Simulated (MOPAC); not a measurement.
A run for MOPAC: PM3 on BF3 (SMILES FB(F)F), a point of a bond scan (R = 1.053 Å).

```
PM3 1SCF PRECISE CHARGE=0 THREADS=1
BF3

F      0.94495474 1    -0.46137809 1     0.04439642 1
B      0.00000000 1     0.00000000 1    -0.00000000 1
F     -1.08952367 1    -0.73571051 1    -0.05074311 1
F     -0.09166976 1     1.31243313 1    -0.00475242 1
```

Program output:

```
*******************************************************************************
 **                                                                           **
 **                              MOPAC v23.2.5                                **
 **                                                                           **
 *******************************************************************************
 ** MOPAC's Digital Object Identifier: https://doi.org/10.5281/zenodo.6511958 **
 **                                                                           **
 ** Please cite the open-source release paper for use of this MOPAC version:  **
 ** J. E. Moussa and J. J. P. Stewart (2026)                                  **
 ** MOPAC: An open-source semiempirical molecular orbital program             **
 ** J. Open Source Softw., 11(119), 8025, https://doi.org/10.21105/joss.08025 **
 *******************************************************************************

                              PM3 CALCULATION RESULTS

 *******************************************************************************
 *  PM3        - The PM3 Hamiltonian to be used
 *
 *
 *
 *                 CHARGE ON SYSTEM = 0
 *
 *
 *
 *  PRECISE    - TIGHTER CRITERIA TO BE USED
 *  1SCF       - DO 1 SCF AND THEN STOP
 *  THREADS=1  - MULTI-THREADING NOT USED
 *  T=         - A TIME OF 172800.0 SECONDS REQUESTED
 *  DUMP=N     - RESTART FILE WRITTEN EVERY 7200.0 SECONDS REQUESTED
 *******************************************************************************
PM3 1SCF PRECISE CHARGE=0 THREADS=1
 BF3

   ATOM   CHEMICAL          X               Y               Z
  NUMBER   SYMBOL      (ANGSTROMS)     (ANGSTROMS)     (ANGSTROMS)

     1       F          0.94495474  *  -0.46137809  *   0.04439642  *
     2       B          0.00000000  *   0.00000000  *  -0.00000000  *
     3       F         -1.08952367  *  -0.73571051  *  -0.05074311  *
     4       F         -0.09166976  *   1.31243313  *  -0.00475242  *



          CARTESIAN COORDINATES

    NO.       ATOM           X           Y           Z

     1         F          0.9450     -0.4614      0.0444
     2         B          0.0000      0.0000     -0.0000
     3         F         -1.0895     -0.7357     -0.0507
     4         F         -0.0917      1.3124     -0.0048

  B: (PM3): J. J. P. STEWART, J. MOL. MOD., 10, 155-164 (2004)
  F: (PM3): J. J. P. STEWART, J. COMP. CHEM. 10, 209 (1989).

           Empirical Formula: F3 B  =     4 atoms



      MOLECULAR POINT GROUP   :   C2v


      RHF CALCULATION, NO. OF DOUBLY OCCUPIED LEVELS = 12


 -------------------------------------------------------------------------------
 PM3 1SCF PRECISE CHARGE=0 THREADS=1
 BF3



     1SCF WAS SPECIFIED, SO BFGS WAS NOT USED
     SCF FIELD WAS ACHIEVED


                              PM3 CALCULATION
                                                       MOPAC v23.2.5 Linux




          FINAL HEAT OF FORMATION =       -196.14324 KCAL/MOL =    -820.66331 KJ/MOL


          COSMO AREA              =         75.63 SQUARE ANGSTROMS
          COSMO VOLUME            =         57.10 CUBIC ANGSTROMS

          IONIZATION POTENTIAL    =         16.847049 EV
          HOMO LUMO ENERGIES (EV) =        -16.847  0.032
          NO. OF FILLED LEVELS    =         12
          MOLECULAR WEIGHT        =         67.8052         POINT GROUP:  C2v

          MOLECULAR DIMENSIONS (Angstroms)

            Atom       Atom       Distance
            F     4    F     3     2.27875
            F     3    F     1     1.71033
            F     1    B     2     0.00000


          SCF CALCULATIONS        =          1





   ATOM   CHEMICAL          X               Y               Z
  NUMBER   SYMBOL      (ANGSTROMS)     (ANGSTROMS)     (ANGSTROMS)

     1       F          0.94495474  *  -0.46137809  *   0.04439642  *
     2       B          0.00000000  *   0.00000000  *  -0.00000000  *
     3       F         -1.08952367  *  -0.73571051  *  -0.05074311  *
     4       F         -0.09166976  *   1.31243313  *  -0.00475242  *

                             CARTESIAN COORDINATES

   1    F        0.944954740    -0.461378090     0.044396420
   2    B        0.000000000     0.000000000    -0.000000000
   3    F       -1.089523670    -0.735710510    -0.050743110
   4    F       -0.091669760     1.312433130    -0.004752420


           Empirical Formula: F3 B  =     4 atoms



      MOLECULAR POINT GROUP   :   C2v


                  EIGENVALUES
 -33.58130 -28.28814 -28.09091 -23.09321 -20.20947 -19.70382 -18.68541 -17.80425
 -17.40890 -17.14642 -17.12443 -16.84705   0.03241   1.96302   3.53252   4.37467


              NET ATOMIC CHARGES AND DIPOLE CONTRIBUTIONS

  ATOM NO.   TYPE          CHARGE      No. of ELECS.   s-Pop       p-Pop
    1          F           0.133083        6.8669     1.39568     5.47124
    2          B          -0.031787        3.0318     0.97047     2.06132
    3          F          -0.050648        7.0506     1.55707     5.49358
    4          F          -0.050648        7.0506     1.55707     5.49358
 DIPOLE           X         Y         Z       TOTAL
 POINT-CHG.     0.891    -0.435     0.042     0.993
 HYBRID         0.113    -0.055     0.005     0.126
 SUM            1.004    -0.490     0.047     1.119


          ATOMIC ORBITAL ELECTRON POPULATIONS

     Atom    s        px        py        pz
    1  F   1.39568   1.82388   1.88969   1.75766
    2  B   0.97047   0.77110   0.77434   0.51588
    3  F   1.55707   1.77838   1.85180   1.86340
    4  F   1.55707   1.95083   1.67898   1.86377

 **********************
 *                    *
 * JOB ENDED NORMALLY *
 *                    *
 **********************




 == MOPAC DONE ==
```

The run finished.

Cost: very roughly 0.03 core-seconds.
